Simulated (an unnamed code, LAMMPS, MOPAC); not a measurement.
**Diamond-structure Ge, TO(Γ) frequency**

Reference value: 304 cm⁻¹ (measured, low temperature, zero-point motion not removed; as tabulated in Tanner et al. (2021), arXiv:2110.11888).

| level (code) | value (cm⁻¹) | cell (Å³/atom) | difference (%) |
|---|---|---|---|
| Tersoff Ge.tersoff (a germanene fit) (LAMMPS) | 401 | 21.40 | +32 |
| PM6 semi-empirical Hartree-Fock (MOPAC) | 321 | 22.47 | +5.6 |
| SNAP Ge_Zuo_JPCA2020.quadratic.snap (LAMMPS) | 299 | 24.08 | -1.6 |
| SNAP Ge_Zuo_JPCA2020.snap (LAMMPS) | 263 | 24.05 | -13.5 |
| LDA (unnamed code) | 291 | 22.21 | -4.3 |
| PBE (unnamed code) | 274 | 23.89 | -9.9 |
| PBEsol (unnamed code) | 286 | 22.85 | -5.9 |
| PBE-D3(BJ) (unnamed code) | 286 | 23.14 | -5.9 |
| r²SCAN (unnamed code) | 296 | 22.84 | -2.6 |

Leaving aside Tersoff Ge.tersoff (a germanene fit) (such potentials are often fitted to it), SNAP Ge_Zuo_JPCA2020.quadratic.snap (such potentials are often fitted to it), SNAP Ge_Zuo_JPCA2020.snap (such potentials are often fitted to it): Once the reference is moved by up to 2.0 % (a margin picked here for doubts on the reference and the settings, and for temperature and zero-point motion) and values within 0.7 % count as equal, the nearest can be r²SCAN (-2.6 %) or PM6 semi-empirical Hartree-Fock (MOPAC) (+5.6 %).

The measured value isn't corrected to a static lattice, so vibrations enter the comparison.  PM6 semi-empirical Hartree-Fock (MOPAC): the method was fitted mainly to molecules. PM6 semi-empirical Hartree-Fock (MOPAC): the run uses a supercell at the zone centre in place of a k mesh. LDA, PBE, PBEsol, PBE-D3(BJ): the solid has no gap at this level, which affects its response. PBE-D3(BJ): the dispersion coefficients are held fixed in the derivatives. Each level is taken at its own relaxed cell. Cutoffs and k meshes differ between the levels. The unnamed code's density-functional and Hartree–Fock values are scalar-relativistic unless marked +SOC, with PAW data made under PBE.

Empirical potentials (Tersoff Ge.tersoff (a germanene fit)) are fitted to chosen data: where that held the value shown, agreement is built in, and what lay outside the fit can be far off. Machine-learned potentials (SNAP Ge_Zuo_JPCA2020.quadratic.snap, SNAP Ge_Zuo_JPCA2020.snap) are trained on DFT data: a solid inside that data is no test of them.

Differences are worked out from the printed values.

The unnamed code is a first-principles code.
